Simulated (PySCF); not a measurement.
# HF (hydrogen fluoride): M06-2X/6-31G(d) (spherical functions)

Aim: the vertical singlet–triplet gap of HF (hydrogen fluoride) at M06-2X/6-31G* (spherical functions), from 2 runs. The job is set up through a Python script.

The calculation is run with PySCF 2.14.0.

6 further runs of the same task are left out: 6 set aside as unsound or not needed.

**Measured values to compare with.**

From NIST CCCBDB, for the gas: dipole moment 1.82 D.

The runs below are set against these values where they give the same quantity.

**1. The structure to begin with**

The species is HF (2 atoms), meant as a singlet with charge 0. As SMILES, `F`. The shape is that of a PBE0-D4/def2-TZVP optimisation.

Bond lengths: F1–H2 0.920 Å.

**2. The energy at M06-2X/6-31G(d) (spherical functions)**

File geometry.xyz:

```xyz
2
FH
F     -0.390000     0.144600    -0.196400
H      0.390000    -0.144600     0.196400
```

File run.py:

```python
from pyscf import gto, dft

system = gto.M(
    atom='geometry.xyz',
    spin=0,
    max_memory=1860,
    verbose=4,
    basis='6-31g*',
)

ks = dft.RKS(system, xc='m06-2x')
ks.conv_tol = 1e-10
ks.grids.level = 5
ks.kernel()
if not ks.converged:
    ks = ks.newton().run(ks.mo_coeff, ks.mo_occ)

e_tot = ks.e_tot
print(f'total energy: {e_tot:.8f} hartree')
```

Command:

```bash
$ OMP_NUM_THREADS=1 python run.py
```

Standard output:

```text
PySCF version 2.14.0

[INPUT] num. atoms = 2
[INPUT] num. electrons = 10
[INPUT] charge = 0
[INPUT] spin (= nelec alpha-beta = 2S) = 0
[INPUT] symmetry False subgroup None
[INPUT] Mole.unit = angstrom
[INPUT] Symbol           X                Y                Z      unit          X                Y                Z       unit  Magmom
[INPUT]  1 F     -0.390000000000   0.144600000000  -0.196400000000 AA   -0.736993188580   0.273254397612  -0.371142210865 Bohr   0.0
[INPUT]  2 H      0.390000000000  -0.144600000000   0.196400000000 AA    0.736993188580  -0.273254397612   0.371142210865 Bohr   0.0

nuclear repulsion = 5.17695231349631
number of shells = 8
number of NR pGTOs = 31
number of NR cGTOs = 16
basis = 6-31g*
ecp = {}

******** <class 'pyscf.dft.rks.RKS'> ********
method = RKS
initial guess = minao
damping factor = 0
level_shift factor = 0
DIIS = <class 'pyscf.scf.diis.CDIIS'>
diis_start_cycle = 1
diis_space = 8
diis_damp = 0
SCF conv_tol = 1e-10
SCF conv_tol_grad = None
SCF max_cycles = 50
direct_scf = True
direct_scf_tol = 1e-13
XC library pyscf.dft.libxc version 7.0.0
    S. Lehtola, C. Steigemann, M. J.T. Oliveira, and M. A.L. Marques.,  SoftwareX 7, 1–5 (2018)
XC functionals = m06-2x
    Y. Zhao and D. G. Truhlar.,  Theor. Chem. Acc. 120, 215 (2008)
    Y. Zhao and D. G. Truhlar.,  Theor. Chem. Acc. 120, 215 (2008)
radial grids:
    Treutler-Ahlrichs [JCP 102, 346 (1995); DOI:10.1063/1.469408] (M4) radial grids

becke partition: Becke, JCP 88, 2547 (1988); DOI:10.1063/1.454033
pruning grids: <function nwchem_prune>
grids dens level: 5
symmetrized grids: False
atomic radii adjust function: <function treutler_atomic_radii_adjust>
small_rho_cutoff = 0
Set gradient conv threshold to 1e-05
Initial guess from minao.
tot grids = 67424
init E= -100.269543920277
  HOMO = -0.569019743996442  LUMO = 0.0705956029280612  gap/eV = 17.40482
cycle= 1 E= -100.342460921976  delta_E= -0.0729  |g|= 0.483  |ddm|= 0.837
  HOMO = -0.371427198777605  LUMO = 0.120377325974398  gap/eV = 13.38268
cycle= 2 E= -100.35277463026  delta_E= -0.0103  |g|= 0.452  |ddm|= 0.489
  HOMO = -0.480024502244036  LUMO = 0.113306717477614  gap/eV = 16.14536
cycle= 3 E= -100.382568926094  delta_E= -0.0298  |g|= 0.0146  |ddm|= 0.23
  HOMO = -0.477074904588421  LUMO = 0.119902868618003  gap/eV = 16.24459
cycle= 4 E= -100.382610520582  delta_E= -4.16e-05  |g|= 0.00279  |ddm|= 0.00785
  HOMO = -0.477939809576633  LUMO = 0.120238702993578  gap/eV = 16.27727
cycle= 5 E= -100.382612401901  delta_E= -1.88e-06  |g|= 0.000289  |ddm|= 0.0022
  HOMO = -0.478019023511927  LUMO = 0.120252961341507  gap/eV = 16.27981
cycle= 6 E= -100.382612428527  delta_E= -2.66e-08  |g|= 1.81e-05  |ddm|= 0.000319
  HOMO = -0.478024021939738  LUMO = 0.120257611315131  gap/eV = 16.28007
cycle= 7 E= -100.382612428641  delta_E= -1.15e-10  |g|= 1.93e-06  |ddm|= 2.29e-05
  HOMO = -0.478024570425533  LUMO = 0.120257750527393  gap/eV = 16.28009
cycle= 8 E= -100.382612428642  delta_E= -7.96e-13  |g|= 7.59e-08  |ddm|= 1.39e-06
  HOMO = -0.478024593911207  LUMO = 0.120257760485713  gap/eV = 16.28009
Extra cycle  E= -100.382612428642  delta_E= -5.68e-14  |g|= 2.65e-08  |ddm|= 7.23e-08
converged SCF energy = -100.382612428642
total energy: -100.38261243 hartree
```

Run time: 1.6 s. Hardware: 1 thread of Arm Neoverse V1, shared host; peak memory 0.17 GiB.

**3. The triplet at the same level**

File mol.xyz:

```xyz
2
FH
F     -0.390000     0.144600    -0.196400
H      0.390000    -0.144600     0.196400
```

File run.py:

```python
from pyscf import gto, dft

system = gto.M(
    atom='mol.xyz',
    verbose=4,
    basis='6-31g*',
    spin=2,
    max_memory=1860,
)

calc0 = dft.UKS(system)
calc0.xc = 'm06-2x'
calc0.grids.level = 5
calc0.conv_tol = 1e-10
calc0.kernel()
if not calc0.converged:
    calc0 = calc0.newton().run(calc0.mo_coeff, calc0.mo_occ)

e_final = calc0.e_tot
print(f'total energy: {e_final:.8f} hartree')
```

Command:

```bash
$ OMP_NUM_THREADS=1 python run.py
```

Standard output:

```text
PySCF version 2.14.0

[INPUT] num. atoms = 2
[INPUT] num. electrons = 10
[INPUT] charge = 0
[INPUT] spin (= nelec alpha-beta = 2S) = 2
[INPUT] symmetry False subgroup None
[INPUT] Mole.unit = angstrom
[INPUT] Symbol           X                Y                Z      unit          X                Y                Z       unit  Magmom
[INPUT]  1 F     -0.390000000000   0.144600000000  -0.196400000000 AA   -0.736993188580   0.273254397612  -0.371142210865 Bohr   0.0
[INPUT]  2 H      0.390000000000  -0.144600000000   0.196400000000 AA    0.736993188580  -0.273254397612   0.371142210865 Bohr   0.0

nuclear repulsion = 5.17695231349631
number of shells = 8
number of NR pGTOs = 31
number of NR cGTOs = 16
basis = 6-31g*
ecp = {}

******** <class 'pyscf.dft.uks.UKS'> ********
method = UKS
initial guess = minao
damping factor = 0
level_shift factor = 0
DIIS = <class 'pyscf.scf.diis.CDIIS'>
diis_start_cycle = 1
diis_space = 8
diis_damp = 0
SCF conv_tol = 1e-10
SCF conv_tol_grad = None
SCF max_cycles = 50
direct_scf = True
direct_scf_tol = 1e-13
number electrons alpha = 6  beta = 4
XC library pyscf.dft.libxc version 7.0.0
    S. Lehtola, C. Steigemann, M. J.T. Oliveira, and M. A.L. Marques.,  SoftwareX 7, 1–5 (2018)
XC functionals = m06-2x
    Y. Zhao and D. G. Truhlar.,  Theor. Chem. Acc. 120, 215 (2008)
    Y. Zhao and D. G. Truhlar.,  Theor. Chem. Acc. 120, 215 (2008)
radial grids:
    Treutler-Ahlrichs [JCP 102, 346 (1995); DOI:10.1063/1.469408] (M4) radial grids

becke partition: Becke, JCP 88, 2547 (1988); DOI:10.1063/1.454033
pruning grids: <function nwchem_prune>
grids dens level: 5
symmetrized grids: False
atomic radii adjust function: <function treutler_atomic_radii_adjust>
small_rho_cutoff = 0
Set gradient conv threshold to 1e-05
tot grids = 67424
init E= -100.269543920277
[... the frontier-level lines of each cycle are left out ...]


[... 5 lines left out ...]
[... 5 lines left out ...]
[... 5 lines left out ...]
[... 5 lines left out ...]
[... 5 lines left out ...]
[... 5 lines left out ...]
[... 5 lines left out ...]
[... 5 lines left out ...]
[... 5 lines left out ...]
[... 5 lines left out ...]
[... 5 lines left out ...]
[... 5 lines left out ...]
[... 5 lines left out ...]

cycle= 14 E= -99.989363288561  delta_E= 3.39e-07  |g|= 0.0014  |ddm|= 0.00825


cycle= 15 E= -99.9893628905459  delta_E= 3.98e-07  |g|= 0.00114  |ddm|= 0.0121


cycle= 16 E= -99.9893640966574  delta_E= -1.21e-06  |g|= 0.000328  |ddm|= 0.00985


cycle= 17 E= -99.9893644825909  delta_E= -3.86e-07  |g|= 0.000155  |ddm|= 0.016


cycle= 18 E= -99.9893644648942  delta_E= 1.77e-08  |g|= 0.000176  |ddm|= 0.00487


cycle= 19 E= -99.9893644978765  delta_E= -3.3e-08  |g|= 2.11e-05  |ddm|= 0.00389


cycle= 20 E= -99.9893644986761  delta_E= -8e-10  |g|= 1.66e-07  |ddm|= 0.000591


cycle= 21 E= -99.9893644986761  delta_E= 4.26e-14  |g|= 3.38e-07  |ddm|= 2.7e-06


Extra cycle  E= -99.9893644986759  delta_E= 1.28e-13  |g|= 1.43e-07  |ddm|= 2.84e-07
converged SCF energy = -99.9893644986759  <S^2> = 2.0013682  2S+1 = 3.000912
total energy: -99.98936450 hartree
```

Wall time 4.5 s (1 thread of Arm Neoverse V1, shared host); peak memory 0.18 GiB.

**4. Summary of results**

At M06-2X/6-31G* (spherical functions):

```
                                        quantity          value
                           singlet: total energy  -100.38261 Eh
                          singlet: dipole moment         1.89 D
                            singlet: HOMO energy      -13.01 eV
                            singlet: LUMO energy        3.27 eV
                          singlet: HOMO–LUMO gap       16.28 eV
                           triplet: total energy   -99.98936 Eh
                          triplet: dipole moment         2.26 D
     triplet: HOMO energy (highest over α and β)       -2.66 eV
                                   triplet: ⟨S²⟩          2.001
vertical energy of the triplet above the singlet      10.701 eV
```

What this shows: At this shape the triplet lies 10.70 eV (1032 kJ/mol) above the singlet. At M06-2X/6-31G*: Experiment gives 1.82 D for the dipole moment (NIST CCCBDB), so the computed value is 0.07 D (4 %) too high.
